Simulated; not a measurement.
Chalcopyrite CuGaS2 was calculated with RPBE (PAW).

Settings: plane-wave cutoff 520 eV, 10×10×10 k mesh, Fermi–Dirac smearing 0.01 eV, no spin polarisation, scalar-relativistic PAW data made under PBE.

Response to compression and expansion (c/a stays at 1.978):

Shape and atoms are relaxed at each volume.

```csv
V (Å³/atom),P (GPa),direct gap at Γ (eV)
19.073,2.99,0.776
19.470,1.41,0.677
19.867,0.00,0.583
20.265,-1.25,0.495
20.662,-2.35,0.411
```

A straight line through the gaps at Γ against ln V gives a volume deformation potential dE_g(Γ)/d ln V of -4.6 eV: the gap at Γ widens under compression.

Measured, for comparison: band gap 2.5 eV (temperature not stated, no zero-point or thermal correction, direct or pseudo-direct at Γ; as tabulated in Ghosh et al. (2024), arXiv:2401.16805).

Note: the bulk modulus comes from volumes at which shape and atoms were relaxed.

Spin–orbit coupling is not included.

The program is a code for electronic structure.
